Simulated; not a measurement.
# AlSiH (singlet): one geometry, many settings at distance Si1–Al2 = 4.219 Å

What do other methods and options give for AlSiH (singlet) at this geometry, and how long do they take?

Computed with an electronic-structure code, Gaussian basis. Level: the settings change from run to run.

22 further runs of the same task are left out: 4 for a known fault of the program, 1 for a mislabelled method, 12 that didn't finish, 5 set aside as unsound or not needed.

### 1 The system

The geometry derives from a PBE0/def2-TZVP stationary point (not a proven minimum). One bond is set to the value named and the two fragments are kept rigid.

3 atoms, charge 0, spin multiplicity 1.

Atoms are counted from 1 here; the program's logs count them from 0.

Bond lengths: Si1–H3 1.545 Å.

### 2 CISD/6-31G*

The input, in.yaml:

```yaml
crystal:
  periodic: [false, false, false]
  atoms:
    - {symbol: Si, position_ang: [0.000000, -0.549713, 1.496055]}
    - {symbol: Al, position_ang: [0.000000, -0.421596, -2.720999]}
    - {symbol: H, position_ang: [0.000000, 0.971310, 1.224944]}
basis:
  gaussian: {orbitals: "6-31G*"}
correlation: {active_space: {ras: {orbitals: [4, 0, 26], electrons: 8, max_holes: 2, max_particles: 2}, fixed_orbitals: true}}
scf: {lower_state_search: light}
```

Started as:

```bash
$ dft run in.yaml --threads 1 --pin off --events-out ev --progress --plain --max-ram 2393MiB
```

The log of the run:

```text
Functional definition: HF
  name "HF"
  cite "Fock, Z. Phys. 61, 126 (1930) doi:10.1007/BF01340294"
  parent pbe
  exchange = exact_x
  correlation = 0
362 factors; integrals over basis functions are off by at most 1.0e-3 eV
mean field evaluation 1: about -14454.3600 eV, gradient 9.1e0 eV
mean field evaluation 2: about -14454.3612 eV, gradient 9.1e0 eV
mean field evaluation 4: about -14455.4896 eV, gradient 1.6e0 eV
mean field evaluation 8: about -14455.5229 eV, gradient 6.4e-5 eV
mean field evaluation 16: about -14453.3600 eV, gradient 1.3e-1 eV
mean field evaluation 32: about -14453.3591 eV, gradient 2.5e-6 eV
mean field evaluation 64: about -14455.5229 eV, gradient 2.2e-6 eV
mean field -14455.52291556 eV, -531.2306688415 hartree, gradient 2.2e-6 eV, S^2 0.000000; 6 other end points of the search recorded, 0 dependent functions left out
reference -14455.52291556 eV, -531.2306688415 hartree; 14, 14 occupied and 26, 26 virtual orbitals, 362 factors
state -14459.30717606 eV, -531.3697378497 hartree
Total energy: -14459.30717606 eV, -531.3697378497 hartree
```

It took 0.45 s on 1 thread of AMD EPYC 9R45, shared host.

From the report: 8,525 determinants.

### 3 NEVPT2(4,3)/def2-SVP

The input, in.yaml:

```yaml
crystal:
  periodic: [false, false, false]
  atoms:
    - {symbol: Si, position_ang: [0.000000, -0.549713, 1.496055]}
    - {symbol: Al, position_ang: [0.000000, -0.421596, -2.720999]}
    - {symbol: H, position_ang: [0.000000, 0.971310, 1.224944]}
basis:
  gaussian: {orbitals: def2-SVP}
correlation: {method: sc_nevpt2, electrons: all, active_space: {window: {electrons: 4, orbitals: 3}}}
accuracy: high
```

Launched as before.

The log of the run (excerpt; [...] marks lines left out):

```text
Functional definition: HF
  name "HF"
  cite "Fock, Z. Phys. 61, 126 (1930) doi:10.1007/BF01340294"
  parent pbe
[...]
655 factors; integrals over basis functions are off by at most 3.8e-9 eV
[...]
mean field -14451.59814482 eV, -531.0864361772 hartree, gradient 2.4e-8 eV, S^2 0.000000; 5 other end points of the search recorded, 0 dependent functions left out; unrestricted orbitals would lower it
reference -14451.59814482 eV, -531.0864361772 hartree; 14, 14 occupied and 27, 27 virtual orbitals, 655 factors
state -14452.72548408 eV, -531.1278651308 hartree
state -14452.72548408 eV, -531.1278651308 hartree; corrected -14455.84077894 eV, -531.2423501053 hartree
state -14451.97926863 eV, -531.1004422189 hartree
state -14451.97926863 eV, -531.1004422189 hartree; corrected -14455.16917221 eV, -531.2176690132 hartree
state -14452.72548408 eV, -531.1278651308 hartree; corrected -14455.84077894 eV, -531.2423501053 hartree
Total energy: -14455.84077894 eV, -531.2423501053 hartree
```

Run time: 1.8 s. Hardware: 1 thread of AMD EPYC 9R45, shared host.

From the report: 9 determinants; active occupations 2.00, 1.62, 0.38.

### 4 BCCD(T) on RHF/cc-pVTZ

The input, in.yaml:

```yaml
crystal:
  periodic: [false, false, false]
  atoms:
    - {symbol: Si, position_ang: [0.000000, -0.549713, 1.496055]}
    - {symbol: Al, position_ang: [0.000000, -0.421596, -2.720999]}
    - {symbol: H, position_ang: [0.000000, 0.971310, 1.224944]}
basis:
  gaussian: {orbitals: cc-pVTZ, fitting: {mean_field: def2-universal-jkfit}}
magnetization: {spin_polarized: false}
hamiltonian: {pseudopotentials: {relativity: scalar}}
correlation: {method: bccd_t, electrons: outside_noble_gas}
```

The command is unchanged.

The log of the run (excerpt; [...] marks lines left out):

```text
Functional definition: HF
  name "HF"
  cite "Fock, Z. Phys. 61, 126 (1930) doi:10.1007/BF01340294"
  parent pbe
[...]
274 factors; integrals over basis functions are off by at most 1.2e0 eV
[...]
mean field -14482.38489044 eV, -532.2178282107 hartree, gradient 2.2e-6 eV, S^2 0.000000; 7 other end points of the search recorded, 0 dependent functions left out; unrestricted orbitals would lower it
[...]
determinant -14482.38489044 eV, -532.2178282107 hartree, with singles and doubles -14487.74370750 eV, -532.4147611053 hartree
determinant -14481.21495096 eV, -532.1748337278 hartree, with singles and doubles -14487.21260738 eV, -532.3952435360 hartree
determinant -14480.21063719 eV, -532.1379258775 hartree, with singles and doubles -14486.19472877 eV, -532.3578371868 hartree
determinant -14482.38489044 eV, -532.2178282107 hartree, with singles and doubles -14487.74143780 eV, -532.4146776953 hartree
determinant -14481.21495096 eV, -532.1748337278 hartree, with singles and doubles -14487.16289845 eV, -532.3934167664 hartree
unrestricted determinant -14483.57082130 eV, -532.2614103658 hartree, S^2 1.0792
10 core orbitals not correlated: weight in the atoms' cores, before any rotation towards them, 1.000 or more for the frozen orbitals, at most 0.000 for the correlated occupied ones
reference -14482.38489044 eV, -532.2178282107 hartree; 4, 4 occupied and 68, 68 virtual orbitals, 274 factors
second order -4.16909022 eV of doubles, -0.00000000 eV of singles
cycle   1  -5.34992143 eV  change    6.6e-3 eV  update   2.9e-2
[...]
cycle  14  -5.34957815 eV  change    1.2e-7 eV  update   7.2e-6
perturbative correction -0.34761547 eV, -0.0127746331 hartree
WARN: these amplitudes may be one of several solutions (largest doubles amplitude 0.29, level shift 0.07 eV)
Total energy: -14488.08208407 eV, -532.4271962148 hartree
Relativity: scalar
```

Run time: 7.5 s. Hardware: 1 thread of AMD EPYC 9R45, shared host.

From the report: correlation -5.6972 eV; largest double amplitude 0.29. The report flags that the cluster equations may have other roots.

### 5 CISD/6-31G

The input, in.yaml:

```yaml
crystal:
  periodic: [false, false, false]
  atoms:
    - {symbol: Si, position_ang: [0.000000, -0.549713, 1.496055]}
    - {symbol: Al, position_ang: [0.000000, -0.421596, -2.720999]}
    - {symbol: H, position_ang: [0.000000, 0.971310, 1.224944]}
basis:
  gaussian: {orbitals: 6-31G}
correlation: {active_space: {ras: {orbitals: [4, 0, 14], electrons: 8, max_holes: 2, max_particles: 2}, fixed_orbitals: true}}
```

Launched as before.

The log of the run:

```text
Functional definition: HF
  name "HF"
  cite "Fock, Z. Phys. 61, 126 (1930) doi:10.1007/BF01340294"
  parent pbe
  exchange = exact_x
  correlation = 0
310 factors; integrals over basis functions are off by at most 2.1e-4 eV
mean field evaluation 1: about -14454.0227 eV, gradient 8.4e0 eV
mean field evaluation 2: about -14454.0230 eV, gradient 8.4e0 eV
mean field evaluation 4: about -14455.0582 eV, gradient 1.4e0 eV
mean field evaluation 8: about -14455.0830 eV, gradient 1.2e-3 eV
mean field evaluation 16: about -14452.9630 eV, gradient 9.2e-2 eV
mean field evaluation 32: about -14452.9616 eV, gradient 5.5e-5 eV
mean field evaluation 64: about -14439.1458 eV, gradient 9.9e0 eV
mean field -14455.08297689 eV, -531.2145013937 hartree, gradient 7.5e-6 eV, S^2 0.000000; 6 other end points of the search recorded, 0 dependent functions left out
reference -14455.08297689 eV, -531.2145013937 hartree; 14, 14 occupied and 14, 14 virtual orbitals, 310 factors
state -14457.87818114 eV, -531.3172232549 hartree
Total energy: -14457.87818114 eV, -531.3172232549 hartree
```

Wall time 0.3 s (1 thread of AMD EPYC 9R45, shared host).

From the report: 2,549 determinants.

### 6 The runs in one table

 † marks a result that the program doubts.

```csv
level,correlated,functions,energy (eV),time
CISD/6-31G*,outside noble gas,40,-14459.3072,0.45 s
"NEVPT2(4,3)/def2-SVP",all,41,-14455.8408,1.8 s
BCCD(T) on RHF/cc-pVTZ (relativity set) †,outside noble gas,82,-14488.0821,7.5 s
CISD/6-31G,outside noble gas,28,-14457.8782,0.3 s
```

### 7 Summary of results

| quantity | value |
| --- | --- |
| runs | 4 |
| quickest | CISD/6-31G, 0.3 s |
| slowest | BCCD(T) on RHF/cc-pVTZ (relativity set) †, 7.5 s |

**Reading.** Total energies in different bases, with other cores or another treatment of relativity can't be set against each other. BCCD(T) on RHF/cc-pVTZ (relativity set) † took 25 times as long as CISD/6-31G; the jobs differ in more than the method.
